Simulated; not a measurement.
# CH4S: a spread of methods and bases

How do the results and run time of CH4S respond when the settings are drawn wide?

The runs use an electronic-structure code, Gaussian basis; the settings change from run to run.

## Step 1: The geometry

The geometry comes from an earlier relaxation with PBE0-D4 in a triple-zeta def2 set; it is a stationary point.

SMILES `CS`, 6 atoms, charge 0, spin multiplicity 1.

Atoms are counted from 1 here; the program's logs count them from 0.

Bond lengths: C1–S2 1.806 Å, C1–H3 1.089 Å, C1–H4 1.090 Å, C1–H5 1.089 Å, S2–H6 1.342 Å. Angles: S2–C1–H3 111.5°, S2–C1–H4 106.2°, S2–C1–H5 111.5°, H3–C1–H4 108.6°, H3–C1–H5 110.3°, H4–C1–H5 108.6°, C1–S2–H6 97.1°.

Coordinates:

```
atom     x (Å)     y (Å)     z (Å)
  C1  -0.14473  -0.28240  -0.37509
  S2   0.56512   0.04178   1.25392
  H3  -1.18362   0.04045  -0.42998
  H4  -0.10940  -1.36323  -0.51179
  H5   0.43905   0.18660  -1.16615
  H6   0.43356   1.37681   1.22908
```

## Step 2: B2GP-PLYP/aug-cc-pVTZ

Input file in.yaml:

```yaml
crystal:
  periodic: [false, false, false]
  atoms:
    - {symbol: C, position_ang: [-0.144726, -0.282396, -0.375086]}
    - {symbol: S, position_ang: [0.565118, 0.041781, 1.253919]}
    - {symbol: H, position_ang: [-1.183620, 0.040448, -0.429978]}
    - {symbol: H, position_ang: [-0.109401, -1.363233, -0.511793]}
    - {symbol: H, position_ang: [0.439055, 0.186598, -1.166150]}
    - {symbol: H, position_ang: [0.433563, 1.376810, 1.229078]}
basis:
  gaussian: {orbitals: aug-cc-pVTZ}
hamiltonian: {xc: {name: B2GP-PLYP}}
```

On the command line:

```
> dft run in.yaml --threads 4 --pin off --events-out ev --progress --plain --max-ram 10444MiB
```

Standard output:

```text
Functional definition: B2GP-PLYP
  name "B2GP-PLYP"
  cite "Karton, Tarnopolsky, Lamère, Schatz & Martin, J. Phys. Chem. A 112, 12868 (2008) doi:10.1021/jp801805p"
  cite "Becke, Phys. Rev. A 38, 3098 (1988) doi:10.1103/PhysRevA.38.3098"
  cite "Lee, Yang & Parr, Phys. Rev. B 37, 785 (1988) doi:10.1103/PhysRevB.37.785"
  parameter a = 0.65
  parameter c = 0.36
  exchange = (1 - a)*b88_x + a*exact_x
  correlation = (1 - c)*lyp_c + c*(mp2_os + mp2_ss)
1037 factors; integrals over basis functions are off by at most 1.4e-3 eV
mean field evaluation 1: about -11926.4355 eV, gradient 2.9e1 eV
mean field evaluation 2: about -11926.4361 eV, gradient 2.9e1 eV
mean field evaluation 4: about -11928.3935 eV, gradient 2.0e0 eV
mean field evaluation 8: about -11928.4070 eV, gradient 2.9e-2 eV
mean field evaluation 16: about -11928.4070 eV, gradient 2.9e-6 eV
mean field -11928.40696947 eV, -438.3608707635 hartree, gradient 2.9e-6 eV, S^2 0.000000; 0 other end points of the search recorded, 0 dependent functions left out
6 core orbitals not correlated: weight in the atoms' cores, before any rotation towards them, 1.000 or more for the frozen orbitals, at most 0.000 for the correlated occupied ones
reference -11928.40708581 eV, -438.3608750386 hartree; 7, 7 occupied and 175, 175 virtual orbitals, 1037 factors
second order -11.61902585 eV of doubles, -0.00000000 eV of singles
Total energy: -11932.58993511 eV, -438.5145919154 hartree
```

Run time: 1.2 s. Hardware: 4 threads of Intel Xeon 6975P-C, shared host; peak memory 0.38 GiB.

## Step 3: wPBEh/x2c-TZVPPall

in.yaml, as its differences from that of step 2:

```diff
@@ -10,3 +10,3 @@
 basis:
-  gaussian: {orbitals: aug-cc-pVTZ}
-hamiltonian: {xc: {name: B2GP-PLYP}}
+  gaussian: {orbitals: x2c-TZVPPall}
+hamiltonian: {xc: {name: wPBEh}}
```

Launched as before.

Standard output:

```text
Functional definition: wPBEh
  name "wPBEh"
  cite "Heyd, Scuseria & Ernzerhof, J. Chem. Phys. 118, 8207 (2003) doi:10.1063/1.1564060"
  cite "Krukau, Vydrov, Izmaylov & Scuseria, J. Chem. Phys. 125, 224106 (2006) doi:10.1063/1.2404663"
  cite "Heyd & Scuseria, J. Chem. Phys. 120, 7274 (2004) doi:10.1063/1.1668634"
  cite "Ernzerhof & Perdew, J. Chem. Phys. 109, 3313 (1998) doi:10.1063/1.476928"
  cite "Perdew, Burke & Ernzerhof, Phys. Rev. Lett. 77, 3865 (1996) doi:10.1103/PhysRevLett.77.3865"
  parent pbe
  parameter a = 0.25
  parameter omega = 0.11/bohr
  exchange = wpbe_x - a*pbe_x_sr(omega) + a*exact_x_sr(omega)
  correlation = pbe_c
723 factors; their error is unknown
69 factors; integrals over basis functions are off by at most 1.7e-6 eV
mean field evaluation 1: about -11959.6489 eV, gradient 4.3e1 eV
mean field evaluation 2: about -11956.5996 eV, gradient 5.2e1 eV
mean field evaluation 4: about -11963.8447 eV, gradient 1.4e0 eV
mean field evaluation 8: about -11963.8665 eV, gradient 2.9e-1 eV
mean field -11963.86664347 eV, -439.6639897476 hartree, gradient 5.3e-5 eV, S^2 0.000000; 0 other end points of the search recorded, 0 dependent functions left out
reference -11963.86667339 eV, -439.6639908470 hartree; 13, 13 occupied and 116, 116 virtual orbitals, 723 factors
Total energy: -11963.86667339 eV, -439.6639908470 hartree
Relativity: scalar
```

Wall time 0.45 s (4 threads of Intel Xeon 6975P-C, shared host).

## Step 4: wB97X/aug-cc-pVDZ

Options: coordinates scaled by 1.05, relativity set to scalar.

Input file in.yaml:

```yaml
crystal:
  periodic: [false, false, false]
  atoms:
    - {symbol: C, position_ang: [-0.151963, -0.296516, -0.393840]}
    - {symbol: S, position_ang: [0.593374, 0.043871, 1.316615]}
    - {symbol: H, position_ang: [-1.242801, 0.042470, -0.451477]}
    - {symbol: H, position_ang: [-0.114871, -1.431394, -0.537382]}
    - {symbol: H, position_ang: [0.461008, 0.195928, -1.224458]}
    - {symbol: H, position_ang: [0.455242, 1.445651, 1.290531]}
basis:
  gaussian: {orbitals: aug-cc-pVDZ}
hamiltonian: {xc: {name: wB97X}, pseudopotentials: {relativity: scalar}}
output: {forces: true}
```

Same command.

Standard output:

```text
Functional definition: wB97X
  name "wB97X"
  cite "Chai & Head-Gordon, J. Chem. Phys. 128, 084106 (2008) doi:10.1063/1.2834918"
  cite "Becke, J. Chem. Phys. 107, 8554 (1997) doi:10.1063/1.475007"
  parameter omega = 0.3/bohr
  parameter cx = 0.157706
  parameter cx1 = 0.726479
  parameter cx2 = 1.04760
  parameter cx3 = -5.70635
  parameter cx4 = 13.2794
  parameter css1 = -4.33879
  parameter css2 = 18.2308
  parameter css3 = -31.7430
  parameter css4 = 17.2901
  parameter cos1 = 2.37031
  parameter cos2 = -11.3995
  parameter cos3 = 6.58405
  parameter cos4 = -3.78132
  # The coefficients of nought are those of the uniform gas.
  exchange = spin_sum(e_x_unif_sr(omega)*poly(b97_u_x, 1 - cx, cx1, cx2, cx3, cx4)) + cx*exact_x_sr(omega)
      + exact_x_lr(omega)
  correlation = spin_sum(e_c_pw_same_spin*poly(b97_u_same, 1, css1, css2, css3, css4))
      + integral(e_c_pw_opposite_spin*poly(b97_u_opposite, 1, cos1, cos2, cos3, cos4))
856 factors; integrals over basis functions are off by at most 1.1e-3 eV
368 factors; integrals over basis functions are off by at most 1.3e-5 eV
mean field evaluation 1: about -11962.2687 eV, gradient 2.3e1 eV
mean field evaluation 2: about -11962.9544 eV, gradient 1.7e1 eV
mean field evaluation 4: about -11963.6702 eV, gradient 5.1e-1 eV
mean field evaluation 8: about -11963.6724 eV, gradient 2.9e-2 eV
mean field -11963.67241936 eV, -439.6568521432 hartree, gradient 6.1e-5 eV, S^2 0.000000; 0 other end points of the search recorded, 0 dependent functions left out
the calculation of the forces begins
reference -11963.67236457 eV, -439.6568501297 hartree; 13, 13 occupied and 73, 73 virtual orbitals, 856 factors
Total energy: -11963.67236457 eV, -439.6568501297 hartree
Relativity: scalar
Atom 0 at    -0.151963    -0.296516    -0.393840 Å, force    -0.081801    -0.159424    -0.211927 eV/Å
Atom 1 at     0.593374     0.043871     1.316615 Å, force    -0.696156     1.109476    -1.314110 eV/Å
Atom 2 at    -1.242801     0.042470    -0.451477 Å, force     1.431001    -0.403575     0.157111 eV/Å
Atom 3 at    -0.114871    -1.431394    -0.537382 Å, force    -0.018730     1.457901     0.248131 eV/Å
Atom 4 at     0.461008     0.195928    -1.224458 Å, force    -0.749300    -0.599949     1.146264 eV/Å
Atom 5 at     0.455242     1.445651     1.290531 Å, force     0.114986    -1.404429    -0.025468 eV/Å
Dipole moment:    -0.141453     0.100064    -0.291915 e Å
```

Wall time 0.9 s (4 threads of Intel Xeon 6975P-C, shared host).

Largest force 1.855 eV/Å, dipole 1.63 D.

## Step 5: RPBE/aug-cc-pVTZ

Set apart from the defaults: a grid of angular degree 47.

Input file in.yaml:

```yaml
crystal:
  periodic: [false, false, false]
  atoms:
    - {symbol: C, position_ang: [-0.144726, -0.282396, -0.375086]}
    - {symbol: S, position_ang: [0.565118, 0.041781, 1.253919]}
    - {symbol: H, position_ang: [-1.183620, 0.040448, -0.429978]}
    - {symbol: H, position_ang: [-0.109401, -1.363233, -0.511793]}
    - {symbol: H, position_ang: [0.439055, 0.186598, -1.166150]}
    - {symbol: H, position_ang: [0.433563, 1.376810, 1.229078]}
basis:
  gaussian: {orbitals: aug-cc-pVTZ, final_grid: {core_spheres: 20, valence_spheres: 16, degree: 47}}
hamiltonian: {xc: {name: RPBE}}
output: {forces: true}
```

Launched as before.

Standard output:

```text
Functional definition: RPBE
  name "RPBE"
  cite "Hammer, Hansen & Nørskov, Phys. Rev. B 59, 7413 (1999) doi:10.1103/PhysRevB.59.7413"
  cite "Perdew, Burke & Ernzerhof, Phys. Rev. Lett. 77, 3865 (1996) doi:10.1103/PhysRevLett.77.3865"
  parameter kappa = 0.804
  parameter beta = 0.06672455060314922
  exchange = rpbe_x(kappa = kappa, mu = beta*pi^2/3)
  correlation = pbe_c(beta = beta)
790 factors; their error is unknown
mean field evaluation 1: about -11930.4290 eV, gradient 5.6e1 eV
mean field evaluation 2: about -11918.0857 eV, gradient 8.1e1 eV
mean field evaluation 4: about -11937.6611 eV, gradient 4.2e0 eV
mean field evaluation 8: about -11937.7121 eV, gradient 4.2e-2 eV
mean field evaluation 16: about -11937.6820 eV, gradient 1.6e-5 eV
mean field -11937.68198931 eV, -438.7017214556 hartree, gradient 1.6e-5 eV, S^2 0.000000; 0 other end points of the search recorded, 0 dependent functions left out
the calculation of the forces begins
reference -11937.68204237 eV, -438.7017234056 hartree; 13, 13 occupied and 175, 175 virtual orbitals, 790 factors
Total energy: -11937.68204237 eV, -438.7017234056 hartree
Atom 0 at    -0.144726    -0.282396    -0.375086 Å, force    -0.134899    -0.059718    -0.309052 eV/Å
Atom 1 at     0.565118     0.041781     1.253919 Å, force     0.282880    -0.236055     0.576647 eV/Å
Atom 2 at    -1.183620     0.040448    -0.429978 Å, force    -0.247796     0.071806    -0.033193 eV/Å
Atom 3 at    -0.109401    -1.363233    -0.511793 Å, force     0.002250    -0.247544    -0.044201 eV/Å
Atom 4 at     0.439055     0.186598    -1.166150 Å, force     0.125026     0.105409    -0.202364 eV/Å
Atom 5 at     0.433563     1.376810     1.229078 Å, force    -0.027462     0.366102     0.012163 eV/Å
Dipole moment:    -0.133898     0.084587    -0.278335 e Å
```

It took 0.95 s on 4 threads of Intel Xeon 6975P-C, shared host.

Largest force 0.684 eV/Å, dipole 1.54 D.

## Step 6: B3LYP/cc-pVTZ-DK

Options: density fitting with def2-universal-jkfit.

in.yaml, as its differences from that of step 5:

```diff
@@ -10,4 +10,4 @@
 basis:
-  gaussian: {orbitals: aug-cc-pVTZ, final_grid: {core_spheres: 20, valence_spheres: 16, degree: 47}}
-hamiltonian: {xc: {name: RPBE}}
+  gaussian: {orbitals: cc-pVTZ-DK, fitting: {mean_field: def2-universal-jkfit}}
+hamiltonian: {xc: {name: B3LYP}}
 output: {forces: true}
```

Same command.

Standard output:

```text
Functional definition: B3LYP
  name "B3LYP"
  cite "Stephens, Devlin, Chabalowski & Frisch, J. Phys. Chem. 98, 11623 (1994) doi:10.1021/j100096a001"
  cite "Becke, Phys. Rev. A 38, 3098 (1988) doi:10.1103/PhysRevA.38.3098"
  cite "Lee, Yang & Parr, Phys. Rev. B 37, 785 (1988) doi:10.1103/PhysRevB.37.785"
  cite "Vosko, Wilk & Nusair, Can. J. Phys. 58, 1200 (1980) doi:10.1139/p80-159"
  parameter a0 = 0.2
  parameter ax = 0.72
  parameter ac = 0.81
  exchange = (1 - a0 - ax)*slater_x + ax*b88_x + a0*exact_x
  correlation = (1 - ac)*vwn_rpa_c + ac*lyp_c
275 factors; integrals over basis functions are off by at most 1.1e0 eV
mean field evaluation 1: about -11964.9458 eV, gradient 4.3e1 eV
mean field evaluation 2: about -11961.9477 eV, gradient 5.2e1 eV
mean field evaluation 4: about -11969.2090 eV, gradient 1.4e0 eV
mean field evaluation 8: about -11969.2128 eV, gradient 1.3e-2 eV
mean field -11969.21280942 eV, -439.8604577223 hartree, gradient 4.7e-5 eV, S^2 0.000000; 0 other end points of the search recorded, 0 dependent functions left out
the calculation of the forces begins
reference -11969.21300719 eV, -439.8604649901 hartree; 13, 13 occupied and 107, 107 virtual orbitals, 275 factors
Total energy: -11969.21300719 eV, -439.8604649901 hartree
Relativity: scalar
Atom 0 at    -0.144726    -0.282396    -0.375086 Å, force    -0.182405    -0.124153    -0.426555 eV/Å
Atom 1 at     0.565118     0.041781     1.253919 Å, force     0.177089     0.013960     0.393116 eV/Å
Atom 2 at    -1.183620     0.040448    -0.429978 Å, force     0.068083    -0.019499    -0.016788 eV/Å
Atom 3 at    -0.109401    -1.363233    -0.511793 Å, force    -0.010082     0.070371    -0.008271 eV/Å
Atom 4 at     0.439055     0.186598    -1.166150 Å, force    -0.053706    -0.030445     0.038436 eV/Å
Atom 5 at     0.433563     1.376810     1.229078 Å, force     0.001020     0.089766     0.020063 eV/Å
Dipole moment:    -0.131518     0.093397    -0.271340 e Å
```

Run time: 0.35 s. Hardware: 4 threads of Intel Xeon 6975P-C, shared host.

Largest force 0.480 eV/Å, dipole 1.52 D.

(Continued in part 2 of 2.)
